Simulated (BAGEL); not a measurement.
# C3H9N (trimethylamine): HF/cc-pVDZ (density fitting with cc-pvqz-jkfit)

Aim: the energy change on altering one bond length of C3H9N (trimethylamine) at HF/cc-pVDZ (density fitting with cc-pvqz-jkfit), from 2 runs. 

The results are computed with BAGEL 1.2.2.

**What was measured.**

From NIST CCCBDB, for the gas: dipole moment 0.61 D.

The results are compared with them further down.

### 1 The molecule

C3H9N has 13 atoms, charge 0, and is taken as a singlet. As SMILES, `CN(C)C`. Geometry: relaxed at PBE0-D4/def2-TZVP.

Bond lengths: C1–N2 1.442 Å, N2–C3 1.442 Å, N2–C4 1.442 Å, C1–H5 1.092 Å, C1–H6 1.093 Å, C1–H7 1.107 Å, C3–H8 1.092 Å, C3–H9 1.107 Å, C3–H10 1.093 Å, C4–H11 1.093 Å, C4–H12 1.092 Å, C4–H13 1.107 Å. Some angles: C1–N2–C3 111.4°, C1–N2–C4 111.4°, C3–N2–C4 111.4°, N2–C1–H5 109.9°, N2–C1–H6 109.9°, N2–C1–H7 112.8°, N2–C3–H8 109.9°, N2–C3–H9 112.8°, N2–C3–H10 109.9°, N2–C4–H11 109.9°.

### 2 The energy at HF/cc-pVDZ (density fitting with cc-pvqz-jkfit)

File job.json:

```json
{ "bagel": [

{
  "title": "molecule",
  "basis": "cc-pvdz.json",
  "df_basis": "cc-pvqz-jkfit",
  "angstrom": true,
  "geometry": [
    { "atom": "C", "xyz": [      -0.522820,       1.005090,      -0.781840 ] },
    { "atom": "N", "xyz": [      -0.423100,      -0.035750,       0.211080 ] },
    { "atom": "C", "xyz": [       0.540710,       0.298330,       1.230230 ] },
    { "atom": "C", "xyz": [      -0.132100,      -1.313070,      -0.391410 ] },
    { "atom": "H", "xyz": [      -1.297590,       0.752880,      -1.509620 ] },
    { "atom": "H", "xyz": [      -0.798390,       1.949050,      -0.305860 ] },
    { "atom": "H", "xyz": [       0.423440,       1.164740,      -1.332900 ] },
    { "atom": "H", "xyz": [       0.266300,       1.241860,       1.707720 ] },
    { "atom": "H", "xyz": [       1.567650,       0.404010,       0.831750 ] },
    { "atom": "H", "xyz": [       0.555960,      -0.478890,       1.997860 ] },
    { "atom": "H", "xyz": [      -0.906730,      -1.567240,      -1.118670 ] },
    { "atom": "H", "xyz": [      -0.117020,      -2.091720,       0.374760 ] },
    { "atom": "H", "xyz": [       0.843690,      -1.329290,      -0.913080 ] }
  ]
},

{ "title": "hf" },

{ "title": "print", "file": "orbitals.molden", "orbitals": true }

]}
```

The basis set cc-pVDZ is read from a file made from the Basis Set Exchange's data (not shown).

Run with:

```sh
$ BAGEL_NUM_THREADS=1 BAGEL job.json > job.out
```

Log:

```text
* using 1 threads per process

  ===============================================================
  ===============================================================

  *** Geometry ***

  { "atom" : "C", "xyz" : [     -0.987987,      1.899345,     -1.477463 ] },
  { "atom" : "N", "xyz" : [     -0.799543,     -0.067558,      0.398883 ] },
  { "atom" : "C", "xyz" : [      1.021794,      0.563762,      2.324798 ] },
  { "atom" : "C", "xyz" : [     -0.249633,     -2.481343,     -0.739658 ] },
  { "atom" : "H", "xyz" : [     -2.452090,      1.422737,     -2.852768 ] },
  { "atom" : "H", "xyz" : [     -1.508738,      3.683171,     -0.577992 ] },
  { "atom" : "H", "xyz" : [      0.800186,      2.201040,     -2.518816 ] },
  { "atom" : "H", "xyz" : [      0.503234,      2.346775,      3.227123 ] },
  { "atom" : "H", "xyz" : [      2.962429,      0.763468,      1.571780 ] },
  { "atom" : "H", "xyz" : [      1.050612,     -0.904971,      3.775408 ] },
  { "atom" : "H", "xyz" : [     -1.713471,     -2.961654,     -2.113980 ] },
  { "atom" : "H", "xyz" : [     -0.221136,     -3.952778,      0.708194 ] },
  { "atom" : "H", "xyz" : [      1.594343,     -2.511994,     -1.725471 ] },

  Number of auxiliary basis functions:      883

  Since a DF basis is specified, we compute 2- and 3-index integrals:
    o Being stored without compression. Storage requirement is 0.072 GB

  Number of basis functions:      101
  Number of electrons      :       34

    * METHOD: MOLECULE                             0.83

  *** RHF ***

  === Nuclear Repulsion ===
   139.2860301424

      * DIIS with orbital gradients will be used.

  === RHF iteration (cc-pvdz.json) ===
      0       -173.10349160          0.01378849           0.16
      1       -173.25092040          0.00685289           0.15
      2       -173.27968992          0.00164269           0.14
      3       -173.28212882          0.00041353           0.14
      4       -173.28226600          0.00007226           0.14
      5       -173.28227322          0.00001982           0.14
      6       -173.28227387          0.00000579           0.14
      7       -173.28227395          0.00000162           0.14
      8       -173.28227395          0.00000028           0.15
      9       -173.28227395          0.00000007           0.14
     10       -173.28227395          0.00000002           0.14
     11       -173.28227395          0.00000000           0.14
    * SCF iteration converged.

    * Permanent dipole moment:
           (   -0.206820,    -0.017478,     0.103173) a.u.

    * METHOD: HF                                   2.04

    * METHOD: PRINT                                0.02

  ===============================================================
```

Wall time 3.3 s (1 thread of Arm Neoverse V2, shared host); peak memory 0.21 GiB.

### 3 The distorted shape at the same level

File input.json:

```json
{ "bagel": [

{
  "title": "molecule",
  "basis": "cc-pvdz.json",
  "df_basis": "cc-pvqz-jkfit",
  "angstrom": true,
  "geometry": [
    { "atom": "C", "xyz": [   -0.481651,    0.863534,   -0.853477 ] },
    { "atom": "N", "xyz": [   -0.381931,   -0.177306,    0.139443 ] },
    { "atom": "C", "xyz": [    0.581879,    0.156774,    1.158593 ] },
    { "atom": "C", "xyz": [   -0.090931,   -1.454626,   -0.463047 ] },
    { "atom": "H", "xyz": [   -1.256421,    0.611324,   -1.581257 ] },
    { "atom": "H", "xyz": [   -0.757221,    1.807494,   -0.377497 ] },
    { "atom": "H", "xyz": [    0.464609,    1.023184,   -1.404537 ] },
    { "atom": "H", "xyz": [    0.266300,    1.241860,    1.707720 ] },
    { "atom": "H", "xyz": [    1.608819,    0.262454,    0.760113 ] },
    { "atom": "H", "xyz": [    0.597129,   -0.620446,    1.926223 ] },
    { "atom": "H", "xyz": [   -0.865561,   -1.708796,   -1.190307 ] },
    { "atom": "H", "xyz": [   -0.075851,   -2.233276,    0.303123 ] },
    { "atom": "H", "xyz": [    0.884859,   -1.470846,   -0.984717 ] }
  ]
},
{
  "title": "hf"
},
{
  "title": "print",
  "file": "orbitals.molden",
  "orbitals": true
}

]}
```

The basis set cc-pVDZ is read from a file made from the Basis Set Exchange's data (not shown).

Run with:

```sh
$ BAGEL_NUM_THREADS=1 BAGEL input.json > input.out
```

Log:

```text
* using 1 threads per process

  ===============================================================
  ===============================================================

  *** Geometry ***

  { "atom" : "C", "xyz" : [     -0.910188,      1.631843,     -1.612838 ] },
  { "atom" : "N", "xyz" : [     -0.721745,     -0.335060,      0.263509 ] },
  { "atom" : "C", "xyz" : [      1.099592,      0.296260,      2.189423 ] },
  { "atom" : "C", "xyz" : [     -0.171835,     -2.748845,     -0.875032 ] },
  { "atom" : "H", "xyz" : [     -2.374292,      1.155235,     -2.988143 ] },
  { "atom" : "H", "xyz" : [     -1.430940,      3.415669,     -0.713366 ] },
  { "atom" : "H", "xyz" : [      0.877984,      1.933538,     -2.654190 ] },
  { "atom" : "H", "xyz" : [      0.503234,      2.346775,      3.227123 ] },
  { "atom" : "H", "xyz" : [      3.040227,      0.495966,      1.436405 ] },
  { "atom" : "H", "xyz" : [      1.128410,     -1.172473,      3.640034 ] },
  { "atom" : "H", "xyz" : [     -1.635673,     -3.229156,     -2.249354 ] },
  { "atom" : "H", "xyz" : [     -0.143338,     -4.220280,      0.572819 ] },
  { "atom" : "H", "xyz" : [      1.672141,     -2.779496,     -1.860845 ] },

  Number of auxiliary basis functions:      883

  Since a DF basis is specified, we compute 2- and 3-index integrals:
    o Being stored without compression. Storage requirement is 0.072 GB

  Number of basis functions:      101
  Number of electrons      :       34

    * METHOD: MOLECULE                             0.85

  *** RHF ***

  === Nuclear Repulsion ===
   138.6657306906

      * DIIS with orbital gradients will be used.

  === RHF iteration (cc-pvdz.json) ===
      0       -173.09022327          0.01364439           0.16
      1       -173.23621803          0.00696046           0.16
      2       -173.26624866          0.00163308           0.15
      3       -173.26872357          0.00039927           0.15
      4       -173.26885434          0.00007390           0.15
      5       -173.26886186          0.00001979           0.15
      6       -173.26886254          0.00000576           0.16
      7       -173.26886261          0.00000162           0.15
      8       -173.26886262          0.00000036           0.15
      9       -173.26886262          0.00000012           0.15
     10       -173.26886262          0.00000004           0.15
     11       -173.26886262          0.00000001           0.16
     12       -173.26886262          0.00000000           0.16
    * SCF iteration converged.

    * Permanent dipole moment:
           (   -0.216884,     0.045730,     0.150853) a.u.

    * METHOD: HF                                   2.33

    * METHOD: PRINT                                0.02

  ===============================================================
```

Run time: 3.6 s. Hardware: 1 thread of Arm Neoverse V2, shared host; peak memory 0.21 GiB.

### 4 What came out

At HF/cc-pVDZ (density fitting with cc-pvqz-jkfit):

| quantity | value |
| --- | --- |
| first shape: total energy | -173.28227 Eh |
| first shape: dipole moment | 0.59 D |
| first shape: HOMO energy | -9.49 eV |
| first shape: LUMO energy | 4.85 eV |
| first shape: HOMO–LUMO gap | 14.34 eV |
| distorted shape: total energy | -173.26886 Eh |
| distorted shape: dipole moment | 0.68 D |
| distorted shape: HOMO energy | -9.53 eV |
| distorted shape: LUMO energy | 4.73 eV |
| distorted shape: HOMO–LUMO gap | 14.26 eV |
| energy change with the C3–H8 bond stretched from 1.092 to 1.256 Å | 0.365 eV |

What this shows: With the C3–H8 bond stretched from 1.092 to 1.256 Å the energy rises by 0.36 eV (35.2 kJ/mol). The first shape isn't relaxed at this level, so the change isn't measured from a minimum. Experiment gives 0.61 D for the dipole moment (NIST CCCBDB), so the computed value is 0.02 D (3 %) too low.
